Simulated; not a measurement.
# Si2HO (doublet): correlated methods under varied settings at a displaced geometry (v2)

What do other methods and options give for Si2HO (doublet) at this geometry, and how long do they take?

Method: the settings change from run to run; program: unnamed code, Gaussian basis.

22 further runs of the same task are left out: 7 that didn't finish, 15 set aside as unsound or not needed.

**1. The system**

The geometry is a PBE0/def2-TZVP stationary point (not a proven minimum) with its atoms shifted at random (size 0.100 Å).

4 atoms, charge 0, spin multiplicity 2.

Atoms are counted from 1 here; the program's logs count them from 0.

Bond lengths: Si1–O2 1.615 Å, O2–Si3 1.685 Å, Si3–H4 1.481 Å. Angles: Si1–O2–Si3 168.8°, O2–Si3–H4 93.9°.

As a file:

```xyz
4

Si    0.06999    0.02771    1.65864
O    -0.09488    0.06372    0.05272
Si   -0.01826   -0.11227   -1.62145
H     0.06484    1.34497   -1.87312
```

**2. BCCD(T) on UHF/STO-3G**

in.yaml

```yaml
crystal:
  periodic: [false, false, false]
  atoms:
    - {symbol: Si, position_ang: [0.069990, 0.027709, 1.658637]}
    - {symbol: O, position_ang: [-0.094885, 0.063716, 0.052720]}
    - {symbol: Si, position_ang: [-0.018264, -0.112274, -1.621447]}
    - {symbol: H, position_ang: [0.064844, 1.344970, -1.873124]}
basis:
  gaussian: {orbitals: STO-3G}
magnetization: {spin_polarized: true, initial_magnetization: 1}
correlation: {method: bccd_t, electrons: outside_noble_gas, diis_vectors: 12}
scf: {omitted_lower_state_checks: [cluster_reference]}
```

Run with:

```console
$ dft run in.yaml --threads 1 --pin off --events-out ev --progress --plain --max-ram 2393MiB
```

The log of the run, shortened:

```text
Functional definition: HF
  name "HF"
  cite "Fock, Z. Phys. 61, 126 (1930) doi:10.1007/BF01340294"
  parent pbe
[...]
274 factors; integrals over basis functions are off by at most 2.9e-5 eV
[...]
mean field -17566.06395935 eV, -645.5409438005 hartree, gradient 1.6e-6 eV, S^2 0.764113; 7 other end points of the search recorded, 0 dependent functions left out
11 core orbitals not correlated: weight in the atoms' cores, before any rotation towards them, 1.000 or more for the frozen orbitals, at most 0.000 for the correlated occupied ones
reference -17566.06395935 eV, -645.5409438005 hartree; 8, 7 occupied and 5, 6 virtual orbitals, 274 factors
second order -2.96409530 eV of doubles, -0.00000000 eV of singles
cycle   1  -2.91621639 eV  change    4.8e-2 eV  update   1.5e-1
[...]
cycle  19  -3.51243146 eV  change   -5.9e-6 eV  update   7.3e-6
perturbative correction -0.40793791 eV, -0.0149914417 hartree
Total energy: -17569.98432873 eV, -645.6850147178 hartree
Checks for a lower state left out: cluster_reference
```

Wall time 0.57 s (1 thread of Arm Neoverse V1, shared host).

From the report: ⟨S²⟩ of the determinant 0.764 (pure doublet: 0.75); correlation -3.9204 eV; largest double amplitude 0.08.

**3. CASSCF(9,6)/STO-3G**

in.yaml

```yaml
crystal:
  periodic: [false, false, false]
  atoms:
    - {symbol: Si, position_ang: [0.069990, 0.027709, 1.658637]}
    - {symbol: O, position_ang: [-0.094885, 0.063716, 0.052720]}
    - {symbol: Si, position_ang: [-0.018264, -0.112274, -1.621447]}
    - {symbol: H, position_ang: [0.064844, 1.344970, -1.873124]}
basis:
  gaussian: {orbitals: STO-3G}
magnetization: {spin_polarized: false, initial_magnetization: 1}
correlation: {active_space: {window: {electrons: 9, orbitals: 6}, states: [{multiplicity: 2, weights: [0.5, 1, 1, 0.5]}, {multiplicity: 4, weights: [1]}], root: 0}}
accuracy: high
scf: {lower_state_search: off}
```

Same command.

The log of the run, shortened:

```text
Functional definition: HF
  name "HF"
  cite "Fock, Z. Phys. 61, 126 (1930) doi:10.1007/BF01340294"
  parent pbe
[...]
424 factors; integrals over basis functions are off by at most 2.0e-8 eV
[...]
mean field -17566.02919870 eV, -645.5396663700 hartree, gradient 1.3e-8 eV, S^2 0.750000; 0 other end points of the search recorded, 0 dependent functions left out
reference -17566.02919870 eV, -645.5396663700 hartree; 19, 18 occupied and 5, 6 virtual orbitals, 424 factors
state -17566.41845234 eV, -645.5539711772 hartree
state -17564.24770471 eV, -645.4741976735 hartree
state -17563.32312823 eV, -645.4402201144 hartree
state -17561.79459245 eV, -645.3840474607 hartree
state -17563.68912181 eV, -645.4536701305 hartree
Total energy: -17566.41845234 eV, -645.5539711772 hartree
Checks for a lower state left out: stability, starts, cluster_reference, orbital_swaps, neighbouring_geometries, increment
```

It took 0.63 s on 1 thread of Arm Neoverse V1, shared host.

From the report: 90 determinants; active occupations (of the averaged states) 2.00, 1.98, 1.94, 1.38, 0.95, 0.74.

**4. BCCD/cc-pVDZ**

in.yaml

```yaml
crystal:
  periodic: [false, false, false]
  atoms:
    - {symbol: Si, position_ang: [0.069990, 0.027709, 1.658637]}
    - {symbol: O, position_ang: [-0.094885, 0.063716, 0.052720]}
    - {symbol: Si, position_ang: [-0.018264, -0.112274, -1.621447]}
    - {symbol: H, position_ang: [0.064844, 1.344970, -1.873124]}
basis:
  gaussian: {orbitals: cc-pVDZ}
magnetization: {spin_polarized: false, initial_magnetization: 1}
hamiltonian: {xc: {name: B3LYP}}
correlation: {method: bccd, electrons: outside_noble_gas}
output: {forces: true}
```

The command is unchanged.

The log of the run, shortened:

```text
Functional definition: B3LYP
  name "B3LYP"
  cite "Stephens, Devlin, Chabalowski & Frisch, J. Phys. Chem. 98, 11623 (1994) doi:10.1021/j100096a001"
  cite "Becke, Phys. Rev. A 38, 3098 (1988) doi:10.1103/PhysRevA.38.3098"
  cite "Lee, Yang & Parr, Phys. Rev. B 37, 785 (1988) doi:10.1103/PhysRevB.37.785"
  cite "Vosko, Wilk & Nusair, Can. J. Phys. 58, 1200 (1980) doi:10.1139/p80-159"
[...]
539 factors; integrals over basis functions are off by at most 1.3e-3 eV
[...]
mean field -17817.91812059 eV, -654.7964135131 hartree, gradient 4.0e-6 eV, S^2 0.750000; 4 other end points of the search recorded, 0 dependent functions left out
[...]
11 core orbitals not correlated: weight in the atoms' cores, before any rotation towards them, 1.000 or more for the frozen orbitals, at most 0.000 for the correlated occupied ones
reference -17775.56148897 eV, -653.2398360113 hartree; 8, 7 occupied and 36, 37 virtual orbitals, 539 factors
second order -9.70602743 eV of doubles, -0.46819854 eV of singles
cycle   1  -9.90524559 eV  change    2.7e-1 eV  update   1.3e-1
[...]
cycle  31  -10.51321967 eV  change    1.5e-7 eV  update   1.7e-7
[...]
Total energy: -17786.07470864 eV, -653.6261897081 hartree
Atom 0 at     0.069990     0.027709     1.658637 Å, force     0.143096    -0.035288     2.202828 eV/Å
Atom 1 at    -0.094885     0.063716     0.052720 Å, force    -0.109821    -0.042393    -1.378214 eV/Å
Atom 2 at    -0.018264    -0.112274    -1.621447 Å, force    -0.085316    -0.841685    -0.492541 eV/Å
Atom 3 at     0.064844     1.344970    -1.873124 Å, force     0.052041     0.919366    -0.332073 eV/Å
Dipole moment:     0.027509     0.020283    -0.027974 e Å
```

It took 21 s on 1 thread of Arm Neoverse V1, shared host.

From the report: correlation -10.5132 eV; largest double amplitude 0.09.

**5. BCCD/cc-pVDZ**

in.yaml, as its differences from that of step 4:

```diff
@@ -10,4 +10,5 @@
 magnetization: {spin_polarized: false, initial_magnetization: 1}
-hamiltonian: {xc: {name: B3LYP}}
+hamiltonian: {xc: {name: PBE}}
 correlation: {method: bccd, electrons: outside_noble_gas}
+scf: {omitted_lower_state_checks: [cluster_reference]}
 output: {forces: true}
```

Same command.

The log of the run, shortened:

```text
Functional definition: PBE
  name "PBE"
  cite "Perdew, Burke & Ernzerhof, Phys. Rev. Lett. 77, 3865 (1996) doi:10.1103/PhysRevLett.77.3865"
  parent pbe
[...]
539 factors; integrals over basis functions are off by at most 1.3e-3 eV
[...]
mean field -17806.69613605 eV, -654.3840131877 hartree, gradient 8.3e-6 eV, S^2 0.750000; 7 other end points of the search recorded, 0 dependent functions left out
11 core orbitals not correlated: weight in the atoms' cores, before any rotation towards them, 1.000 or more for the frozen orbitals, at most 0.000 for the correlated occupied ones
reference -17775.03084036 eV, -653.2203350345 hartree; 8, 7 occupied and 36, 37 virtual orbitals, 539 factors
second order -10.05696371 eV of doubles, -0.69803787 eV of singles
cycle   1  -10.29385035 eV  change    4.4e-1 eV  update   1.5e-1
[...]
cycle  33  -10.99300385 eV  change   -7.2e-8 eV  update   1.9e-7
WARN: these amplitudes may be one of several solutions (largest doubles amplitude 0.09, level shift 0.06 eV)
[...]
Total energy: -17786.02384421 eV, -653.6243204747 hartree
Atom 0 at     0.069990     0.027709     1.658637 Å, force     0.143799    -0.035387     2.209343 eV/Å
Atom 1 at    -0.094885     0.063716     0.052720 Å, force    -0.110838    -0.041693    -1.378555 eV/Å
Atom 2 at    -0.018264    -0.112274    -1.621447 Å, force    -0.085220    -0.845870    -0.498094 eV/Å
Atom 3 at     0.064844     1.344970    -1.873124 Å, force     0.052258     0.922950    -0.332694 eV/Å
Dipole moment:     0.027580     0.020148    -0.027229 e Å
Checks for a lower state left out: cluster_reference
```

Wall time 18 s (1 thread of Arm Neoverse V1, shared host).

From the report: correlation -10.9930 eV; largest double amplitude 0.09. The report flags that the cluster equations may have other roots.

**6. MP2 on ROHF/cc-pVDZ**

in.yaml, as its differences from that of step 5:

```diff
@@ -10,5 +10,3 @@
 magnetization: {spin_polarized: false, initial_magnetization: 1}
-hamiltonian: {xc: {name: PBE}}
-correlation: {method: bccd, electrons: outside_noble_gas}
-scf: {omitted_lower_state_checks: [cluster_reference]}
-output: {forces: true}
+hamiltonian: {pseudopotentials: {relativity: none}}
+correlation: {method: mp2, electrons: valence}
```

Launched as before.

The log of the run, shortened:

```text
Functional definition: HF
  name "HF"
  cite "Fock, Z. Phys. 61, 126 (1930) doi:10.1007/BF01340294"
  parent pbe
[...]
539 factors; integrals over basis functions are off by at most 1.3e-3 eV
[...]
mean field -17776.39247945 eV, -653.2703743482 hartree, gradient 2.0e-6 eV, S^2 0.750000; 5 other end points of the search recorded, 0 dependent functions left out
[...]
11 core orbitals not correlated: weight in the atoms' cores, before any rotation towards them, 1.000 or more for the frozen orbitals, at most 0.000 for the correlated occupied ones
reference -17776.39247945 eV, -653.2703743482 hartree; 8, 7 occupied and 36, 37 virtual orbitals, 539 factors
second order -8.82688766 eV of doubles, -0.06154396 eV of singles
Total energy: -17785.28091107 eV, -653.5970181855 hartree
```

It took 3.4 s on 1 thread of Arm Neoverse V1, shared host.

**7. HF/cc-pVDZ**

in.yaml, as its differences from that of step 6:

```diff
@@ -10,3 +10,4 @@
 magnetization: {spin_polarized: false, initial_magnetization: 1}
-hamiltonian: {pseudopotentials: {relativity: none}}
-correlation: {method: mp2, electrons: valence}
+hamiltonian: {xc: hf}
+accuracy: high
+output: {forces: true, orbitals: {seedname: orbitals}}
```

The command is unchanged.

The log of the run, shortened:

```text
Functional definition: HF
  name "HF"
  cite "Fock, Z. Phys. 61, 126 (1930) doi:10.1007/BF01340294"
  parent pbe
[...]
1136 factors; integrals over basis functions are off by at most 3.6e-9 eV
[...]
mean field -17776.39266950 eV, -653.2703813323 hartree, gradient 3.0e-8 eV, S^2 0.750000; 3 other end points of the search recorded, 0 dependent functions left out
[...]
reference -17776.39266950 eV, -653.2703813323 hartree; 19, 18 occupied and 36, 37 virtual orbitals, 1136 factors
Total energy: -17776.39266950 eV, -653.2703813323 hartree
Atom 0 at     0.069990     0.027709     1.658637 Å, force     0.120269    -0.017726     1.755860 eV/Å
Atom 1 at    -0.094885     0.063716     0.052720 Å, force    -0.078325    -0.213397    -1.662669 eV/Å
Atom 2 at    -0.018264    -0.112274    -1.621447 Å, force    -0.095130    -0.560263     0.296417 eV/Å
Atom 3 at     0.064844     1.344970    -1.873124 Å, force     0.053186     0.791385    -0.389608 eV/Å
Dipole moment:     0.024365     0.042441    -0.127003 e Å
```

Wall time 2.7 s (1 thread of Arm Neoverse V1, shared host).

**8. CCSDT(Q)/STO-3G**

in.yaml, as its differences from that of step 7:

```diff
@@ -8,6 +8,5 @@
 basis:
-  gaussian: {orbitals: cc-pVDZ}
+  gaussian: {orbitals: STO-3G}
 magnetization: {spin_polarized: false, initial_magnetization: 1}
-hamiltonian: {xc: hf}
-accuracy: high
-output: {forces: true, orbitals: {seedname: orbitals}}
+hamiltonian: {xc: {name: PBE}}
+correlation: {method: ccsdt_q, electrons: valence}
```

Launched as before.

The log of the run, shortened:

```text
Functional definition: PBE
  name "PBE"
  cite "Perdew, Burke & Ernzerhof, Phys. Rev. Lett. 77, 3865 (1996) doi:10.1103/PhysRevLett.77.3865"
  parent pbe
[...]
423 factors; integrals over basis functions are off by at most 3.2e-8 eV
[...]
mean field -17593.75077111 eV, -646.5584153658 hartree, gradient 4.6e-6 eV, S^2 0.750000; 5 other end points of the search recorded, 0 dependent functions left out
[...]
11 core orbitals not correlated: weight in the atoms' cores, before any rotation towards them, 0.999 or more for the frozen orbitals, at most 0.000 for the correlated occupied ones
reference -17564.65148351 eV, -645.4890362705 hartree; 8, 7 occupied and 5, 6 virtual orbitals, 423 factors
second order -4.43642823 eV of doubles, -0.72377177 eV of singles
cycle   1  -4.21497048 eV  change    1.7e-1 eV  update   1.6e-1
[...]
cycle  24  -5.18606505 eV  change    2.2e-7 eV  update   6.8e-7
perturbative correction 0.00172275 eV, 0.0000633100 hartree
WARN: these amplitudes may be one of several solutions (largest doubles amplitude 0.10, level shift 3.17 eV)
Total energy: -17569.83582581 eV, -645.6795573359 hartree
```

Wall time 4.8 s (1 thread of Arm Neoverse V1, shared host).

From the report: correlation -5.1843 eV; T1 0.027; largest double amplitude 0.10. The orbitals are Kohn-Sham ones, so correlation energy and T1 don't compare with those on Hartree-Fock orbitals. The report flags that the cluster equations may have other roots.

**9. CISD/cc-pVDZ**

in.yaml, as its differences from that of step 8:

```diff
@@ -8,5 +8,6 @@
 basis:
-  gaussian: {orbitals: STO-3G}
+  gaussian: {orbitals: cc-pVDZ}
 magnetization: {spin_polarized: false, initial_magnetization: 1}
-hamiltonian: {xc: {name: PBE}}
-correlation: {method: ccsdt_q, electrons: valence}
+correlation: {active_space: {ras: {orbitals: [7, 1, 36], electrons: 15, max_holes: 2, max_particles: 2}, fixed_orbitals: true}}
+accuracy: high
+output: {forces: true}
```

Same command.

The log of the run, shortened:

```text
Functional definition: HF
  name "HF"
  cite "Fock, Z. Phys. 61, 126 (1930) doi:10.1007/BF01340294"
  parent pbe
[...]
1136 factors; integrals over basis functions are off by at most 3.6e-9 eV
[...]
mean field -17776.39266950 eV, -653.2703813323 hartree, gradient 3.0e-8 eV, S^2 0.750000; 5 other end points of the search recorded, 0 dependent functions left out
reference -17776.39266950 eV, -653.2703813323 hartree; 19, 18 occupied and 36, 37 virtual orbitals, 1136 factors
state -17785.06901588 eV, -653.5892311809 hartree
[...]
Total energy: -17785.06901588 eV, -653.5892311809 hartree
Atom 0 at     0.069990     0.027709     1.658637 Å, force     0.147059    -0.031869     2.131930 eV/Å
Atom 1 at    -0.094885     0.063716     0.052720 Å, force    -0.112533    -0.090569    -1.579382 eV/Å
Atom 2 at    -0.018264    -0.112274    -1.621447 Å, force    -0.084119    -0.706885    -0.219481 eV/Å
Atom 3 at     0.064844     1.344970    -1.873124 Å, force     0.049593     0.829323    -0.333067 eV/Å
Dipole moment:     0.025114     0.027006    -0.081042 e Å
```

It took 20 s on 1 thread of Arm Neoverse V1, shared host; peak memory 0.28 GiB.

From the report: 164,852 determinants.

**10. BCCD(T) on ROHF/cc-pVDZ**

in.yaml, as its differences from that of step 9:

```diff
@@ -10,4 +10,4 @@
 magnetization: {spin_polarized: false, initial_magnetization: 1}
-correlation: {active_space: {ras: {orbitals: [7, 1, 36], electrons: 15, max_holes: 2, max_particles: 2}, fixed_orbitals: true}}
-accuracy: high
+correlation: {method: bccd_t, electrons: outside_noble_gas}
+scf: {lower_state_search: off}
 output: {forces: true}
```

Launched as before.

The log of the run, shortened:

```text
Functional definition: HF
  name "HF"
  cite "Fock, Z. Phys. 61, 126 (1930) doi:10.1007/BF01340294"
  parent pbe
[...]
539 factors; integrals over basis functions are off by at most 1.3e-3 eV
[...]
mean field -17776.39247945 eV, -653.2703743482 hartree, gradient 2.0e-6 eV, S^2 0.750000; 0 other end points of the search recorded, 0 dependent functions left out
11 core orbitals not correlated: weight in the atoms' cores, before any rotation towards them, 1.000 or more for the frozen orbitals, at most 0.000 for the correlated occupied ones
reference -17776.39247945 eV, -653.2703743482 hartree; 8, 7 occupied and 36, 37 virtual orbitals, 539 factors
second order -8.82688766 eV of doubles, -0.06154396 eV of singles
cycle   1  -9.27916779 eV  change   -3.9e-1 eV  update   1.2e-1
[...]
cycle  31  -9.78556665 eV  change   -1.8e-8 eV  update   7.4e-8
perturbative correction -0.34873583 eV, -0.0128158053 hartree
[...]
Total energy: -17786.52678193 eV, -653.6428030950 hartree
Atom 0 at     0.069990     0.027709     1.658637 Å, force     0.141969    -0.040107     2.315049 eV/Å
Atom 1 at    -0.094885     0.063716     0.052720 Å, force    -0.109696     0.015672    -1.189909 eV/Å
Atom 2 at    -0.018264    -0.112274    -1.621447 Å, force    -0.082436    -0.918990    -0.811252 eV/Å
Atom 3 at     0.064844     1.344970    -1.873124 Å, force     0.050162     0.943425    -0.313887 eV/Å
Dipole moment:     0.028460     0.025175     0.018070 e Å
Checks for a lower state left out: starts, cluster_reference, orbital_swaps, neighbouring_geometries, increment
```

It took 18 s on 1 thread of Arm Neoverse V1, shared host; peak memory 0.25 GiB.

From the report: correlation -10.1343 eV; largest double amplitude 0.09.

**11. The runs in one table**

Where basis and cores are those of an earlier UCCSDT(Q)/cc-pVDZ run (-17786.5902 eV), and the state is the same kind, the miss against it is given. † marks a result that the program doubts.

| level | correlated | functions | energy (eV) | from UCCSDT(Q) (meV) | time |
| --- | --- | --- | --- | --- | --- |
| BCCD(T) on UHF/STO-3G | outside noble gas | 24 | -17569.9843 |  | 0.57 s |
| CASSCF(9,6)/STO-3G (lowest root of an average) |  | 24 | -17566.4185 |  | 0.63 s |
| BCCD/cc-pVDZ (on B3LYP orbitals) | outside noble gas | 55 | -17786.0747 | 515.5 | 21 s |
| BCCD/cc-pVDZ (on PBE orbitals) † | outside noble gas | 55 | -17786.0238 | 566.3 | 18 s |
| MP2 on ROHF/cc-pVDZ | valence | 55 | -17785.2809 |  | 3.4 s |
| HF/cc-pVDZ |  | 55 | -17776.3927 | 10197.5 | 2.7 s |
| CCSDT(Q)/STO-3G (on PBE orbitals) † | valence | 24 | -17569.8358 |  | 4.8 s |
| CISD/cc-pVDZ | outside noble gas | 55 | -17785.0690 | 1521.2 | 20 s |
| BCCD(T) on ROHF/cc-pVDZ | outside noble gas | 55 | -17786.5268 | 63.4 | 18 s |

**12. Summary of results**

| quantity | value |
| --- | --- |
| runs | 9 |
| quickest | BCCD(T) on UHF/STO-3G, 0.57 s |
| slowest | BCCD/cc-pVDZ (on B3LYP orbitals), 21 s |

**Reading.** Total energies in different bases, with other cores or another treatment of relativity can't be set against each other. BCCD/cc-pVDZ (on B3LYP orbitals) took 37 times as long as BCCD(T) on UHF/STO-3G; the jobs differ in more than the method. Among the correlated runs with a miss given, it spans +63 to +1521 meV. Hartree-Fock, CASSCF and CASCI lack dynamic correlation by design. Cores frozen from Kohn-Sham orbitals shift the total energy.
